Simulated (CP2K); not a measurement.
# AlCl (aluminium monochloride): Pade/SZV-MOLOPT-SR-GTH (core potential)

Aim: the energy change on altering one bond length of AlCl (aluminium monochloride) at Pade/SZV-MOLOPT-SR-GTH (core potential), from 2 runs. 

Program for the calculation: CP2K 2026.2.

3 further runs of the same task are left out: 1 that didn't finish, 2 set aside as unsound or not needed.

**Experimental background.**

For the free AlCl molecule, ultraviolet absorption in laser-ablated gas cooled by helium puts the A¹Π(v′=0) ← X¹Σ⁺(v=0) Q branch of Al³⁵Cl, a peak of overlapping lines, at 38237.4877 ± 0.0005 cm⁻¹ [1]. Laser-induced fluorescence in a cryogenic buffer-gas beam used the same Q transitions, at a nominal wavelength of 261.5 nm [2]. A Dunham fit to the absorption data, which cover only the 0–0 and 1–1 bands, gives a minimum-to-minimum energy Tₑ of 38253.22 ± 0.02 cm⁻¹ [1]. The Q-branch peak lies about 16 cm⁻¹ below this, chiefly because the zero-point energy is smaller in the A state.

For the A state, the fit gives harmonic frequencies ωₑ of 452.54 ± 0.05 cm⁻¹ (Al³⁵Cl) and 447.19 ± 0.05 cm⁻¹ (Al³⁷Cl) [1]; anharmonicity puts the fundamentals about 11 cm⁻¹ lower. The rotational constants Bₑ are 0.24535 ± 0.00002 and 0.23958 ± 0.00002 cm⁻¹, respectively [1]. The equilibrium bond length is reported as 2.1220 Å [1], but Bₑ implies a bond about 0.002 Å longer, so the third decimal is doubtful.

For the a³Π₁ state, two experimental Tₑ values quoted from earlier work are 24593.84 and 24855.46 cm⁻¹ [1]. Their difference is close to the zero-point energy of the triplet state, so the higher value may refer to its v=0 level, counted from the ground-state minimum, rather than to its own minimum. The same two experiments give a³Π₁–a³Π₀ splittings of 65.84 and 62.36 cm⁻¹, and a³Π₂–a³Π₁ splittings of 64.16 and 64.29 cm⁻¹ [1]; the spread is thus much larger for the lower interval.

Sources

[1] "Spectroscopy on the $A^1\Pi \leftarrow X^1\Sigma^+$ Transition of Buffer-Gas Cooled AlCl" (2021, arXiv:2105.01211)
[2] "Low Duty Cycle Pulsed UV Technique for Spectroscopy of Aluminum Monochloride" (2024, arXiv:2406.03483)

This is context; the session makes no direct comparison.

## Step 1: The system as given

AlCl has 2 atoms, charge 0, and is taken as a singlet. SMILES: `[Al][Cl]`. The bond length is the measured one.

Bond lengths: Al1–Cl2 2.130 Å.

## Step 2: A single-point energy at Pade/SZV-MOLOPT-SR-GTH (core potential)

Contents of mol.inp:

```
&GLOBAL
  PROJECT mol
  RUN_TYPE ENERGY
  PRINT_LEVEL MEDIUM
&END GLOBAL

&FORCE_EVAL
  METHOD QUICKSTEP
  &DFT
    BASIS_SET_FILE_NAME BASIS_MOLOPT
    POTENTIAL_FILE_NAME GTH_POTENTIALS
    CHARGE 0
    MULTIPLICITY 1
    &QS
      METHOD GPW
      EPS_DEFAULT 1.0E-10
    &END QS
    &MGRID
      CUTOFF 400
      REL_CUTOFF 50
      NGRIDS 4
    &END MGRID
    &POISSON
      PERIODIC NONE
      POISSON_SOLVER MULTIPOLE
    &END POISSON
    &SCF
      SCF_GUESS ATOMIC
      EPS_SCF 1.0E-06
      MAX_SCF 100
      ADDED_MOS 3
      &DIAGONALIZATION
        ALGORITHM STANDARD
      &END DIAGONALIZATION
      &MIXING
        METHOD DIRECT_P_MIXING
        ALPHA 0.4
      &END MIXING
    &END SCF
    &XC
      &XC_FUNCTIONAL PADE
      &END XC_FUNCTIONAL
    &END XC
    &PRINT
      &MOMENTS
        PERIODIC F
        REFERENCE COM
        MAX_MOMENT 1
      &END MOMENTS
      &MO ON
        ENERGIES T
        OCCUPATION_NUMBERS T
        NDIGITS 6
        &EACH
          QS_SCF 0
        &END EACH
        ADD_LAST NUMERIC
      &END MO
      &HIRSHFELD OFF
      &END HIRSHFELD
    &END PRINT
  &END DFT
  &SUBSYS
    &CELL
      ABC [angstrom] 7 7 9.1
      PERIODIC NONE
    &END CELL
    &COORD
      Al     3.500000     3.500000     3.484944
      Cl     3.500000     3.500000     5.615056
    &END COORD
    &KIND Al
      BASIS_SET SZV-MOLOPT-SR-GTH-q3
      POTENTIAL GTH-PADE-q3
    &END KIND
    &KIND Cl
      BASIS_SET SZV-MOLOPT-SR-GTH-q7
      POTENTIAL GTH-PADE-q7
    &END KIND
  &END SUBSYS
&END FORCE_EVAL
```

Command:

```bash
OMP_NUM_THREADS=1 cp2k.psmp -i mol.inp > mol.out 2>&1
```

What it wrote:

```text
CP2K| version string:                                       CP2K version 2026.2
[...]
 GLOBAL| Method name                                                        CP2K
[...]
 GLOBAL| Run type                                                         ENERGY
[...]
 DFT| Spin restricted Kohn-Sham (RKS) calculation                            RKS
 DFT| Multiplicity                                                             1
[...]
 DFT| Charge                                                                   0
[...]
 FUNCTIONAL| PADE:
 QS| Method:                                                                 GPW
[...]
 QS| Density cutoff [a.u.]:                                                200.0
[...]
 QS| Relative density cutoff [a.u.]:                                        25.0
[...]
                             - Atoms:                                          2
[...]
                             - Spherical basis functions:                      8
[...]
 Number of electrons:                                                         10
[...]
     1 P_Mix/Diag. 0.40E+00    0.2     0.50256807       -16.9328560193 -1.69E+01
[...]
    11 DIIS/Diag.  0.84E-07    0.2     0.00000004       -16.9975767883 -4.14E-12
  *** SCF run converged in    11 steps ***
[...]
  Overlap energy of the core charge distribution:               0.00000000019749
  Self energy of the core charge distribution:                -39.35566363284349
  Core Hamiltonian energy:                                      9.16669376048577
  Hartree energy:                                              16.79519083228944
  Exchange-correlation energy:                                 -3.60379774841063
  Total energy:                                               -16.99757678828143
[...]
                     Mulliken Population Analysis
 #  Atom  Element  Kind  Atomic population                           Net charge
       1     Al       1          2.684926                              0.315074
       2     Cl       2          7.315074                             -0.315074
 # Total charge                             10.000000                 -0.000000
[...]
  Dipole moment [Debye]
    X=  0.1693101E-10 Y=  0.1693359E-10 Z= -0.1469732E+01  Total=      1.4697320
 ENERGY| Total FORCE_EVAL ( QS ) energy [hartree]            -16.997576788281432
[...]
```

Wall time 2.8 s (1 thread of Arm Neoverse V1, shared host); peak memory 0.44 GiB.

## Step 3: The distorted shape at the same level

Contents of molecule.inp:

```
&GLOBAL
  PROJECT molecule
  RUN_TYPE ENERGY
  PRINT_LEVEL MEDIUM
&END GLOBAL

&FORCE_EVAL
  METHOD Quickstep
  &DFT
    BASIS_SET_FILE_NAME BASIS_MOLOPT
    POTENTIAL_FILE_NAME GTH_POTENTIALS
    &QS
      METHOD GPW
      EPS_DEFAULT 1.0E-10
    &END QS
    &MGRID
      CUTOFF 400
      REL_CUTOFF 50
      NGRIDS 4
    &END MGRID
    # isolated system
    &POISSON
      PERIODIC NONE
      POISSON_SOLVER MULTIPOLE
    &END POISSON
    # SCF settings
    &SCF
      SCF_GUESS ATOMIC
      EPS_SCF 1.0E-06
      MAX_SCF 40
      &OT
        MINIMIZER CG
        PRECONDITIONER FULL_ALL
      &END OT
      &OUTER_SCF
        EPS_SCF 1.0E-06
        MAX_SCF 10
      &END OUTER_SCF
    &END SCF
    # exchange and correlation
    &XC
      &XC_FUNCTIONAL PADE
      &END XC_FUNCTIONAL
    &END XC
    # extra output
    &PRINT
      &MOMENTS
        PERIODIC F
        REFERENCE COM
        MAX_MOMENT 1
      &END MOMENTS
      &MO_CUBES
        NLUMO 5
        NHOMO -1
        WRITE_CUBE F
      &END MO_CUBES
      &HIRSHFELD OFF
      &END HIRSHFELD
    &END PRINT
  &END DFT
  # atoms, cell and kinds
  &SUBSYS
    # box in angstrom
    &CELL
      ABC 7 7 10.2
      PERIODIC NONE
    &END CELL
    &COORD
      UNIT bohr
      Al     0.0000000     0.0000000    -2.0127227
      Cl     0.0000000     0.0000000     4.0253302
    &END COORD
    &TOPOLOGY
      &CENTER_COORDINATES
      &END CENTER_COORDINATES
    &END TOPOLOGY
    &KIND Al
      BASIS_SET SZV-MOLOPT-SR-GTH-q3
      POTENTIAL GTH-PADE-q3
    &END KIND
    &KIND Cl
      BASIS_SET SZV-MOLOPT-SR-GTH-q7
      POTENTIAL GTH-PADE-q7
    &END KIND
  &END SUBSYS
&END FORCE_EVAL
```

Command:

```bash
OMP_NUM_THREADS=1 cp2k.psmp -i molecule.inp -o molecule.out
```

What it wrote:

```text
CP2K| version string:                                       CP2K version 2026.2
[...]
 GLOBAL| Method name                                                        CP2K
[...]
 GLOBAL| Run type                                                         ENERGY
[...]
 DFT| Spin restricted Kohn-Sham (RKS) calculation                            RKS
 DFT| Multiplicity                                                             1
[...]
 DFT| Charge                                                                   0
[...]
 FUNCTIONAL| PADE:
 QS| Method:                                                                 GPW
[...]
 QS| Density cutoff [a.u.]:                                                200.0
[...]
 QS| Relative density cutoff [a.u.]:                                        25.0
[...]
                             - Atoms:                                          2
[...]
                             - Spherical basis functions:                      8
[...]
 Number of electrons:                                                         10
[...]
     1 OT CG       0.15E+00    0.2     0.32732496       -16.7944598013 -1.68E+01
[...]
    21 OT CG       0.14E+00    0.2     0.00000074       -16.9396810158 -2.03E-11
  *** SCF run converged in    21 steps ***
[...]
  Overlap energy of the core charge distribution:               0.00000000000000
  Self energy of the core charge distribution:                -39.35566363284349
  Core Hamiltonian energy:                                      9.17843357820700
  Hartree energy:                                              16.79644798579834
  Exchange-correlation energy:                                 -3.55889894691806
  Total energy:                                               -16.93968101575621
[...]
                     Mulliken Population Analysis
 #  Atom  Element  Kind  Atomic population                           Net charge
       1     Al       1          2.585356                              0.414644
       2     Cl       2          7.414644                             -0.414644
 # Total charge                             10.000000                  0.000000
[...]
  Dipole moment [Debye]
    X= -0.3729639E-05 Y=  0.2026761E-05 Z= -0.5923376E+01  Total=      5.9233764
[...]
 HOMO - LUMO gap [eV] :    1.532870
 ENERGY| Total FORCE_EVAL ( QS ) energy [hartree]            -16.939681015756207
[...]
```

Wall time 7.8 s (1 thread of Arm Neoverse V1, shared host); peak memory 0.46 GiB.

## Step 4: Summary of results

Level: Pade/SZV-MOLOPT-SR-GTH (core potential).

| quantity | value |
| --- | --- |
| first shape: total energy | -16.99758 Eh |
| first shape: dipole moment | 1.47 D |
| first shape: HOMO energy | -4.90 eV |
| first shape: LUMO energy | -1.39 eV |
| first shape: HOMO–LUMO gap | 3.51 eV |
| distorted shape: total energy | -16.93968 Eh |
| distorted shape: dipole moment | 5.92 D |
| distorted shape: HOMO energy | -4.11 eV |
| distorted shape: LUMO energy | -2.57 eV |
| distorted shape: HOMO–LUMO gap | 1.53 eV |
| energy change with the Al1–Cl2 bond stretched from 2.130 to 3.195 Å | 1.575 eV |

What this shows: With the Al1–Cl2 bond stretched from 2.130 to 3.195 Å the energy rises by 1.58 eV (36 kcal/mol). The first shape isn't relaxed at this level, so the change isn't measured from a minimum. The minimal basis adds a large error of its own.
